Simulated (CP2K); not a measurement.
**C2H7N (dimethylamine): r2SCAN/cc-pVDZ**

Aim: the energy change on altering one bond length of C2H7N (dimethylamine) at r2SCAN/cc-pVDZ, from 2 runs. 

Program for the calculation: CP2K 2026.2.

**What was measured.**

NIST CCCBDB quotes, for the gas: dipole moment 1.03 D.

The results are compared with them further down.

### Step 1. Starting point

The species is C2H7N (10 atoms), meant as a singlet with charge 0. SMILES: `CNC`. Geometry: relaxed at PBE0-D4/def2-TZVP.

Bond lengths: C1–N2 1.445 Å, N2–C3 1.445 Å, C1–H4 1.092 Å, C1–H5 1.094 Å, C1–H6 1.104 Å, N2–H7 1.011 Å, C3–H8 1.094 Å, C3–H9 1.092 Å, C3–H10 1.104 Å. Some angles: C1–N2–C3 112.8°, C1–N2–H7 109.8°, C3–N2–H7 109.8°, N2–C1–H4 110.0°, N2–C1–H5 109.4°, N2–C1–H6 114.0°, N2–C3–H8 109.4°, N2–C3–H9 110.0°, N2–C3–H10 114.0°, H4–C1–H5 107.5°.

### Step 2. The energy at r2SCAN/cc-pVDZ

Contents of run.inp:

```
&GLOBAL
  PROJECT_NAME run
  RUN_TYPE ENERGY
  PRINT_LEVEL MEDIUM
&END

&FORCE_EVAL
  METHOD QS
  &DFT
    BASIS_SET_FILE_NAME ./cc_pvdz.basis
    POTENTIAL_FILE_NAME POTENTIAL
    CHARGE 0
    MULTIPLICITY 1
    # Quickstep
    &QS
      METHOD GAPW
      EPS_DEFAULT 1.0E-10
    &END
    &MGRID
      CUTOFF 280
      REL_CUTOFF 50
      NGRIDS 4
    &END
    &POISSON
      PERIODIC NONE
      POISSON_SOLVER MULTIPOLE
    &END
    &SCF
      SCF_GUESS ATOMIC
      EPS_SCF 1.0E-06
      MAX_SCF 30
      &OT ON
        MINIMIZER DIIS
        PRECONDITIONER FULL_ALL
      &END
      &OUTER_SCF
        EPS_SCF 1.0E-06
        MAX_SCF 8
      &END
    &END
    &XC
      &XC_FUNCTIONAL
        &MGGA_X_R2SCAN
        &END
        &MGGA_C_R2SCAN
        &END
      &END
    &END
    &PRINT
      &MOMENTS
        PERIODIC F
        REFERENCE COM
        MAX_MOMENT 1
      &END
      &MO_CUBES
        NLUMO 1
        NHOMO -1
        WRITE_CUBE F
      &END
      &LOWDIN ON
      &END
      &HIRSHFELD OFF
      &END
    &END
  &END
  &SUBSYS
    &CELL
      ABC [angstrom] 10.5 9.6 10.1
      PERIODIC NONE
    &END
    &COORD
      SCALED T
      C    0.43254762   0.54241146   0.42571287
      N    0.47033810   0.48181771   0.55059406
      C    0.60421429   0.44749479   0.55514851
      H    0.33217619   0.57191146   0.42915842
      H    0.44359524   0.46510938   0.34693069
      H    0.48857619   0.63489063   0.39699010
      H    0.44850952   0.54757812   0.62545545
      H    0.62445238   0.36510937   0.48330693
      H    0.62912857   0.40772396   0.65306931
      H    0.66782381   0.53578646   0.53214851
    &END
    &KIND C
      BASIS_SET cc-pVDZ
      POTENTIAL ALL
      LEBEDEV_GRID 194
      RADIAL_GRID 100
    &END
    &KIND N
      BASIS_SET cc-pVDZ
      POTENTIAL ALL
      LEBEDEV_GRID 194
      RADIAL_GRID 100
    &END
    &KIND H
      BASIS_SET cc-pVDZ
      POTENTIAL ALL
      LEBEDEV_GRID 194
      RADIAL_GRID 100
    &END
  &END
&END
```

Command:

```bash
$ OMP_NUM_THREADS=1 cp2k.psmp run.inp > run.out
```

Output:

```text
CP2K| version string:                                       CP2K version 2026.2
[...]
 GLOBAL| Method name                                                        CP2K
[...]
 GLOBAL| Run type                                                         ENERGY
[...]
 DFT| Spin restricted Kohn-Sham (RKS) calculation                            RKS
 DFT| Multiplicity                                                             1
[...]
 DFT| Charge                                                                   0
[...]
 FUNCTIONAL| MGGA_X_R2SCAN:
[...]
 FUNCTIONAL| MGGA_C_R2SCAN:
[...]
 QS| Method:                                                                GAPW
[...]
 QS| Density cutoff [a.u.]:                                                140.0
[...]
 QS| Relative density cutoff [a.u.]:                                        25.0
[...]
                             - Atoms:                                         10
[...]
                             - Spherical basis functions:                     77
[...]
 Number of electrons:                                                         26
[...]
     1 OT DIIS     0.15E+00    2.4     0.69144141      -114.0960291625 -1.14E+02
[...]
    13 OT DIIS     0.15E+00    2.3     0.00000073      -135.0772698798 -2.30E-10
  *** SCF run converged in    13 steps ***
[...]
  Overlap energy of the core charge distribution:               0.00000472389699
  Self energy of the core charge distribution:               -115.89838769337275
  Core Hamiltonian energy:                                    -18.36882962297556
  Hartree energy:                                              43.97147462499228
  Exchange-correlation energy:                                 -8.79416829428789
[...]
                     Mulliken Population Analysis
 #  Atom  Element  Kind  Atomic population                           Net charge
       1     C        1          5.974894                              0.025106
       2     N        2          7.273461                             -0.273461
       3     C        1          5.974886                              0.025114
       4     H        3          0.969670                              0.030330
       5     H        3          0.964714                              0.035286
       6     H        3          0.997507                              0.002493
       7     H        3          0.912729                              0.087271
       8     H        3          0.964681                              0.035319
       9     H        3          0.969786                              0.030214
      10     H        3          0.997672                              0.002328
 # Total charge                             26.000000                 -0.000000
[...]
  Dipole moment [Debye]
    X=  0.2723000E+00 Y=  0.7691164E+00 Z=  0.1579475E+00  Total=      0.8310444
[...]
 HOMO - LUMO gap [eV] :    6.710763
 ENERGY| Total FORCE_EVAL ( QS ) energy [hartree]           -135.077269879847336
[...]
```

Run time: 1.9 min. Hardware: 1 thread of Intel Xeon at 2.70GHz, shared host; peak memory 0.66 GiB.

### Step 3. The distorted shape

Contents of job.inp:

```
&GLOBAL
  PROJECT job
  RUN_TYPE ENERGY
  PRINT_LEVEL MEDIUM
&END GLOBAL
&FORCE_EVAL
  METHOD QUICKSTEP
  &DFT
    BASIS_SET_FILE_NAME ./cc_pvdz.basis
    POTENTIAL_FILE_NAME POTENTIAL
    CHARGE 0
    MULTIPLICITY 1
    &QS
      METHOD GAPW
      EPS_DEFAULT 1.0E-10
    &END QS
    &MGRID
      CUTOFF 280
      REL_CUTOFF 50
      NGRIDS 4
    &END MGRID
    &POISSON
      PERIODIC NONE
      POISSON_SOLVER MULTIPOLE
    &END POISSON
    &SCF
      SCF_GUESS ATOMIC
      EPS_SCF 1.0E-07
      MAX_SCF 100
      ADDED_MOS 5
      &DIAGONALIZATION
        ALGORITHM STANDARD
      &END DIAGONALIZATION
      &MIXING
        METHOD PULAY_MIXING
        ALPHA 0.4
        NBUFFER 4
      &END MIXING
    &END SCF
    # functional
    &XC
      &XC_FUNCTIONAL
        &MGGA_X_R2SCAN
        &END MGGA_X_R2SCAN
        &MGGA_C_R2SCAN
        &END MGGA_C_R2SCAN
      &END XC_FUNCTIONAL
    &END XC
    &PRINT
      &MOMENTS
        PERIODIC F
        REFERENCE COM
        MAX_MOMENT 1
      &END MOMENTS
      &MO ON
        ENERGIES T
        OCCUPATION_NUMBERS T
        NDIGITS 6
        &EACH
          QS_SCF 0
        &END EACH
        ADD_LAST NUMERIC
      &END MO
      &LOWDIN ON
      &END LOWDIN
      &HIRSHFELD OFF
      &END HIRSHFELD
    &END PRINT
  &END DFT
  &SUBSYS
    # vacuum box
    &CELL
      ABC [angstrom] 10.9 9.6 10.1
      PERIODIC NONE
    &END CELL
    &COORD
      UNIT bohr
      C     -2.2500345    -0.0312221    -1.1955239
      N     -1.5001912    -1.1304757     1.1879877
      C      1.1561968    -1.7531405     1.2749151
      H     -4.2416169     0.5039484    -1.1297614
      H     -2.0308263    -1.4335878    -2.6991790
      H     -1.1383087     1.6464768    -1.7437334
      H     -1.9333164     0.0625084     2.6168096
      H      1.5577636    -3.2477249    -0.0962702
      H      1.6505492    -2.4746379     3.1438542
      H      3.0494510     0.6494989     0.6164287
    &END COORD
    &TOPOLOGY
      &CENTER_COORDINATES
      &END CENTER_COORDINATES
    &END TOPOLOGY
    &KIND C
      BASIS_SET cc-pVDZ
      POTENTIAL ALL
      LEBEDEV_GRID 194
      RADIAL_GRID 100
    &END KIND
    &KIND N
      BASIS_SET cc-pVDZ
      POTENTIAL ALL
      LEBEDEV_GRID 194
      RADIAL_GRID 100
    &END KIND
    &KIND H
      BASIS_SET cc-pVDZ
      POTENTIAL ALL
      LEBEDEV_GRID 194
      RADIAL_GRID 100
    &END KIND
  &END SUBSYS
&END FORCE_EVAL
```

Command:

```bash
$ OMP_NUM_THREADS=1 cp2k.psmp job.inp > job.out
```

Output, cut to the lines that bear on the results:

```text
CP2K| version string:                                       CP2K version 2026.2
[...]
 GLOBAL| Method name                                                        CP2K
[...]
 GLOBAL| Run type                                                         ENERGY
[...]
 DFT| Spin restricted Kohn-Sham (RKS) calculation                            RKS
 DFT| Multiplicity                                                             1
[...]
 DFT| Charge                                                                   0
[...]
 FUNCTIONAL| MGGA_X_R2SCAN:
[...]
 FUNCTIONAL| MGGA_C_R2SCAN:
[...]
 QS| Method:                                                                GAPW
[...]
 QS| Density cutoff [a.u.]:                                                140.0
[...]
 QS| Relative density cutoff [a.u.]:                                        25.0
[...]
                             - Atoms:                                         10
[...]
                             - Spherical basis functions:                     77
[...]
 Number of electrons:                                                         26
[...]
     1 NoMix/Diag. 0.40E+00    2.2     0.95216332      -135.3280462883 -1.35E+02
[...]
    28 Pulay/Diag. 0.40E+00    2.7     0.00000009      -135.0166138867  6.43E-08
  *** SCF run converged in    28 steps ***
[...]
  Overlap energy of the core charge distribution:               0.00000411155464
  Self energy of the core charge distribution:               -115.89838769337275
  Core Hamiltonian energy:                                    -18.70079077436273
  Hartree energy:                                              44.24610090391273
  Exchange-correlation energy:                                 -8.65511297711411
[...]
                     Mulliken Population Analysis
 #  Atom  Element  Kind  Atomic population                           Net charge
       1     C        1          5.969014                              0.030986
       2     N        2          7.223109                             -0.223109
       3     C        1          6.042335                             -0.042335
       4     H        3          0.966605                              0.033395
       5     H        3          0.958343                              0.041657
[...]
  Dipole moment [Debye]
    X= -0.9321499E+00 Y=  0.9936473E-01 Z=  0.2279342E+00  Total=      0.9647439
 ENERGY| Total FORCE_EVAL ( QS ) energy [hartree]           -135.016613886664857
[...]
```

Wall time 75 s (1 thread of Intel Xeon at 2.70GHz, shared host); peak memory 0.91 GiB.

### Step 4. Outcome

At r2SCAN/cc-pVDZ:

```
                                                          quantity          value
                                         first shape: total energy  -135.07727 Eh
                                        first shape: dipole moment         0.83 D
                                          first shape: HOMO energy       -4.91 eV
                                          first shape: LUMO energy        1.80 eV
                                        first shape: HOMO–LUMO gap        6.71 eV
                                     distorted shape: total energy  -135.01661 Eh
                                    distorted shape: dipole moment         0.96 D
                                      distorted shape: HOMO energy       -5.38 eV
                                      distorted shape: LUMO energy       -0.23 eV
                                    distorted shape: HOMO–LUMO gap        5.15 eV
energy change with the C3–H10 bond stretched from 1.104 to 1.656 Å       1.651 eV
```

With the C3–H10 bond stretched from 1.104 to 1.656 Å the energy rises by 1.65 eV (38 kcal/mol). The first shape isn't relaxed at this level, so the change isn't measured from a minimum. Experiment gives 1.03 D for the dipole moment (NIST CCCBDB), so the computed value is 0.20 D (19 %) too low.
